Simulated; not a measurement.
# B₂+ (quartet): one geometry, many settings at distance B1–B2 = 2.296 Å

Aim: run B₂+ (quartet) at one geometry under a spread of methods and options, and see what each costs and gives.

The runs use an electronic-structure code, Gaussian basis; the settings change from run to run.

29 further runs of the same task are left out: 8 for a known fault of the program, 15 that didn't finish, 6 set aside as unsound or not needed. Runs told in other sessions of the task aren't counted.

**1. The system**

The geometry derives from a PBE0/def2-TZVP stationary point (not a proven minimum). One bond is set to the value named and the two fragments are kept rigid.

2 atoms, charge 1, spin multiplicity 4.

Atoms are counted from 1 here; the program's logs count them from 0.

No contacts short enough for the rule that draws bonds.

**2. MRCISD+Q(3,5)/def2-SVP**

Contents of in.yaml:

```yaml
crystal:
  periodic: [false, false, false]
  atoms:
    - {symbol: B, position_ang: [0.000000, 0.000000, 0.000000]}
    - {symbol: B, position_ang: [0.000000, 0.000000, 2.296000]}
basis:
  gaussian: {orbitals: def2-SVP}
total_charge: 1
magnetization: {spin_polarized: false, initial_magnetization: 3}
correlation: {method: fic_mrcisd_q, electrons: outside_noble_gas, active_space: {window: {electrons: 3, orbitals: 5}, states: [{multiplicity: 4, weights: [1, 1, 1]}], root: 1}}
```

Command:

```
$ dft run in.yaml --threads 1 --pin off --events-out ev --progress --plain --max-ram 2393MiB
```

Log, shortened:

```text
Functional definition: HF
  name "HF"
  cite "Fock, Z. Phys. 61, 126 (1930) doi:10.1007/BF01340294"
  parent pbe
[...]
485 factors; integrals over basis functions are off by at most 8.6e-8 eV
[...]
mean field -1325.09472545 eV, -48.6963329788 hartree, gradient 6.0e-6 eV, S^2 3.750000; 9 other end points of the search recorded, 0 dependent functions left out
reference -1324.61703935 eV, -48.6787783385 hartree; 6, 3 occupied and 22, 25 virtual orbitals, 485 factors
state -1325.01054958 eV, -48.6932395726 hartree
state -1324.98102099 eV, -48.6921544171 hartree
state -1323.54722647 eV, -48.6394634404 hartree
contracted CI cycle   1: correlation 0.00000000 eV, 0.0000000000 hartree, residual 8.48e0 eV
contracted CI cycle   2: correlation -1.94444338 eV, -0.0714569763 hartree, residual 2.37e0 eV
contracted CI cycle   3: correlation -2.16816662 eV, -0.0796786538 hartree, residual 1.30e0 eV
contracted CI cycle   4: correlation -2.24686924 eV, -0.0825709216 hartree, residual 9.14e-1 eV
contracted CI cycle   5: correlation -2.29781922 eV, -0.0844432989 hartree, residual 7.92e-1 eV
contracted CI cycle   6: correlation -2.32285267 eV, -0.0853632611 hartree, residual 4.25e-1 eV
contracted CI cycle   7: correlation -2.32874899 eV, -0.0855799467 hartree, residual 1.96e-1 eV
contracted CI cycle   8: correlation -2.33013697 eV, -0.0856309544 hartree, residual 1.02e-1 eV
[...]
contracted CI cycle   1: correlation 0.00000000 eV, 0.0000000000 hartree, residual 8.72e0 eV
contracted CI cycle   2: correlation -2.17406882 eV, -0.0798955555 hartree, residual 2.63e0 eV
contracted CI cycle   3: correlation -2.43906929 eV, -0.0896341432 hartree, residual 1.44e0 eV
contracted CI cycle   4: correlation -2.53419248 eV, -0.0931298560 hartree, residual 8.46e-1 eV
contracted CI cycle   5: correlation -2.57569040 eV, -0.0946548764 hartree, residual 6.55e-1 eV
contracted CI cycle   6: correlation -2.59614820 eV, -0.0954066866 hartree, residual 4.22e-1 eV
contracted CI cycle   7: correlation -2.60266265 eV, -0.0956460881 hartree, residual 2.29e-1 eV
contracted CI cycle   8: correlation -2.60440050 eV, -0.0957099529 hartree, residual 1.14e-1 eV
contracted CI cycle   9: correlation -2.60481755 eV, -0.0957252793 hartree, residual 4.67e-2 eV
contracted CI cycle  10: correlation -2.60489698 eV, -0.0957281983 hartree, residual 2.20e-2 eV
contracted CI cycle  11: correlation -2.60491602 eV, -0.0957288980 hartree, residual 1.11e-2 eV
contracted CI cycle  12: correlation -2.60492075 eV, -0.0957290717 hartree, residual 5.12e-3 eV
contracted CI cycle  13: correlation -2.60492177 eV, -0.0957291094 hartree, residual 2.32e-3 eV
contracted CI cycle  14: correlation -2.60492195 eV, -0.0957291158 hartree, residual 9.08e-4 eV
contracted CI cycle  15: correlation -2.60492198 eV, -0.0957291170 hartree, residual 4.26e-4 eV
contracted CI cycle  16: correlation -2.60492198 eV, -0.0957291172 hartree, residual 1.76e-4 eV
state -1323.54722647 eV, -48.6394634404 hartree; corrected -1326.84528825 eV, -48.7606649753 hartree
Total energy: -1327.38758170 eV, -48.7805938919 hartree
```

It took 1.7 s on 1 thread of Arm Neoverse V1, shared host.

From the report: 4 determinants; active occupations (of the averaged states) 0.99, 0.67, 0.67, 0.50, 0.16.

**3. CASSCF(5,7)/def2-mTZVP**

Contents of in.yaml:

```yaml
crystal:
  periodic: [false, false, false]
  atoms:
    - {symbol: B, position_ang: [0.000000, 0.000000, 0.000000]}
    - {symbol: B, position_ang: [0.000000, 0.000000, 2.296000]}
basis:
  gaussian: {orbitals: def2-mTZVP, point_charges: [{charge: 0.50, position_ang: [2.832, -0.540, 0.091]}]}
total_charge: 1
magnetization: {spin_polarized: false, initial_magnetization: 3}
hamiltonian: {pseudopotentials: {relativity: scalar}}
correlation: {active_space: {window: {electrons: 5, orbitals: 7}, states: [{multiplicity: 4, weights: [1, 1]}, {multiplicity: 6, weights: [1]}], root: 0}}
output: {forces: true}
```

Same command.

Log, shortened:

```text
Functional definition: HF
  name "HF"
  cite "Fock, Z. Phys. 61, 126 (1930) doi:10.1007/BF01340294"
  parent pbe
[...]
620 factors; integrals over basis functions are off by at most 1.7e-7 eV
[...]
mean field -1324.90570920 eV, -48.6893867599 hartree, gradient 2.9e-6 eV, S^2 3.750000; 12 other end points of the search recorded, 0 dependent functions left out
reference -1324.90570920 eV, -48.6893867599 hartree; 6, 3 occupied and 32, 35 virtual orbitals, 620 factors
state -1326.24763972 eV, -48.7387017967 hartree
state -1325.95723866 eV, -48.7280297546 hartree
state -1321.62618722 eV, -48.5688665500 hartree
[...]
Total energy: -1326.24763972 eV, -48.7387017967 hartree
Relativity: scalar
Atom 0 at     0.000000     0.000000     0.000000 Å, force    -0.419258     0.079943     3.020979 eV/Å
Atom 1 at     0.000000     0.000000     2.296000 Å, force    -0.219080     0.041774    -2.863874 eV/Å
Dipole moment:    -0.113972     0.021732     0.089016 e Å
```

It took 2.1 s on 1 thread of Arm Neoverse V1, shared host.

From the report: 245 determinants; active occupations (of the averaged states) 1.57, 1.04, 0.97, 0.68, 0.62, 0.07, 0.05.

**4. CISD/cc-pVTZ**

Contents of in.yaml:

```yaml
crystal:
  periodic: [false, false, false]
  atoms:
    - {symbol: B, position_ang: [0.000000, 0.000000, 0.000000]}
    - {symbol: B, position_ang: [0.000000, 0.000000, 2.296000]}
basis:
  gaussian: {orbitals: cc-pVTZ}
total_charge: 1
magnetization: {spin_polarized: false, initial_magnetization: 3}
correlation: {active_space: {ras: {orbitals: [1, 3, 54], electrons: 5, max_holes: 2, max_particles: 2}, fixed_orbitals: true}}
accuracy: high
```

Launched as before.

Log:

```text
Functional definition: HF
  name "HF"
  cite "Fock, Z. Phys. 61, 126 (1930) doi:10.1007/BF01340294"
  parent pbe
  exchange = exact_x
  correlation = 0
844 factors; integrals over basis functions are off by at most 2.8e-9 eV
mean field evaluation 1: about -1325.0996 eV, gradient 6.1e0 eV
mean field evaluation 2: about -1325.1017 eV, gradient 6.1e0 eV
mean field evaluation 4: about -1326.0781 eV, gradient 1.0e0 eV
mean field evaluation 8: about -1326.0995 eV, gradient 5.0e-4 eV
mean field evaluation 16: about -1326.0995 eV, gradient 1.1e-5 eV
mean field evaluation 32: about -1326.5945 eV, gradient 1.4e-2 eV
mean field evaluation 64: about -1326.5889 eV, gradient 4.7e-1 eV
mean field evaluation 96: about -1326.0982 eV, gradient 1.5e-1 eV
mean field -1326.59450930 eV, -48.7514490187 hartree, gradient 2.5e-8 eV, S^2 3.750000; 12 other end points of the search recorded, 0 dependent functions left out
reference -1326.59450930 eV, -48.7514490187 hartree; 6, 3 occupied and 54, 57 virtual orbitals, 844 factors
state -1329.22892549 eV, -48.8482620282 hartree
Total energy: -1329.22892549 eV, -48.8482620282 hartree
```

Wall time 2.9 s (1 thread of Arm Neoverse V1, shared host).

From the report: 12,564 determinants.

**5. BCCD(T) on UHF/cc-pVTZ**

Contents of in.yaml:

```yaml
crystal:
  periodic: [false, false, false]
  atoms:
    - {symbol: B, position_ang: [0.000000, 0.000000, 0.000000]}
    - {symbol: B, position_ang: [0.000000, 0.000000, 2.296000]}
basis:
  gaussian: {orbitals: cc-pVTZ}
total_charge: 1
magnetization: {spin_polarized: true, initial_magnetization: 3}
correlation: {method: bccd_t, electrons: outside_noble_gas}
```

The command is unchanged.

Log, shortened:

```text
Functional definition: HF
  name "HF"
  cite "Fock, Z. Phys. 61, 126 (1930) doi:10.1007/BF01340294"
  parent pbe
[...]
359 factors; integrals over basis functions are off by at most 1.3e-3 eV
[...]
mean field -1326.79303235 eV, -48.7587446061 hartree, gradient 2.0e-6 eV, S^2 3.797784; 15 other end points of the search recorded, 0 dependent functions left out
determinant -1326.79303235 eV, -48.7587446061 hartree, with singles and doubles -1329.24363915 eV, -48.8488027452 hartree
determinant -1326.14681660 eV, -48.7349966156 hartree, with singles and doubles -1329.31109990 eV, -48.8512818820 hartree
determinant -1325.81851429 eV, -48.7229317280 hartree, with singles and doubles -1328.13328630 eV, -48.8079980306 hartree
determinant -1325.49768520 eV, -48.7111414766 hartree, with singles and doubles -1327.35512634 eV, -48.7794011793 hartree
[...]
determinant -1326.14681660 eV, -48.7349966156 hartree, with singles and doubles -1329.27992617 eV, -48.8501362683 hartree
determinant -1326.79303235 eV, -48.7587446061 hartree, with singles and doubles -1329.27982927 eV, -48.8501327073 hartree
determinant -1326.14681660 eV, -48.7349966156 hartree, with singles and doubles -1329.28243197 eV, -48.8502283550 hartree
2 core orbitals not correlated: weight in the atoms' cores, before any rotation towards them, 1.000 or more for the frozen orbitals, at most 0.000 for the correlated occupied ones
reference -1326.14681660 eV, -48.7349966156 hartree; 4, 1 occupied and 54, 57 virtual orbitals, 359 factors
second order -2.40525497 eV of doubles, -0.00000000 eV of singles
cycle   1  -3.12746897 eV  change    8.1e-3 eV  update   8.0e-3
[...]
cycle  10  -3.11799281 eV  change   -7.6e-8 eV  update   1.7e-6
perturbative correction -0.24322869 eV, -0.0089384894 hartree
WARN: these amplitudes may be one of several solutions (largest doubles amplitude 0.22, level shift 2.32 eV)
Total energy: -1329.50803811 eV, -48.8585192275 hartree
```

It took 9 s on 1 thread of Arm Neoverse V1, shared host.

From the report: ⟨S²⟩ of the determinant 3.755 (pure quartet: 3.75); correlation -3.3612 eV; largest double amplitude 0.22. The report flags that the cluster equations may have other roots.

**6. CISD/6-31G**

Contents of in.yaml:

```yaml
crystal:
  periodic: [false, false, false]
  atoms:
    - {symbol: B, position_ang: [0.000000, 0.000000, 0.000000]}
    - {symbol: B, position_ang: [0.000000, 0.000000, 2.296000]}
basis:
  gaussian: {orbitals: 6-31G}
total_charge: 1
magnetization: {spin_polarized: false, initial_magnetization: 3}
correlation: {active_space: {ras: {orbitals: [1, 3, 12], electrons: 5, max_holes: 2, max_particles: 2}, fixed_orbitals: true}}
```

The command is unchanged.

Log:

```text
Functional definition: HF
  name "HF"
  cite "Fock, Z. Phys. 61, 126 (1930) doi:10.1007/BF01340294"
  parent pbe
  exchange = exact_x
  correlation = 0
252 factors; integrals over basis functions are off by at most 1.7e-4 eV
mean field evaluation 1: about -1324.7508 eV, gradient 5.9e0 eV
mean field evaluation 2: about -1324.7529 eV, gradient 6.0e0 eV
mean field evaluation 4: about -1325.6901 eV, gradient 6.4e-1 eV
mean field evaluation 8: about -1325.6976 eV, gradient 1.9e-4 eV
mean field evaluation 16: about -1325.6976 eV, gradient 5.4e-6 eV
mean field evaluation 32: about -1325.6976 eV, gradient 8.2e-2 eV
mean field evaluation 64: about -1326.1989 eV, gradient 1.9e-1 eV
mean field -1326.19903366 eV, -48.7369155570 hartree, gradient 2.3e-6 eV, S^2 3.750000; 12 other end points of the search recorded, 0 dependent functions left out
reference -1326.19903366 eV, -48.7369155570 hartree; 6, 3 occupied and 12, 15 virtual orbitals, 252 factors
state -1328.16084811 eV, -48.8090109084 hartree
Total energy: -1328.16084811 eV, -48.8090109084 hartree
```

Run time: 0.45 s. Hardware: 1 thread of Arm Neoverse V1, shared host.

From the report: 664 determinants.

[end of part 1 of 2]
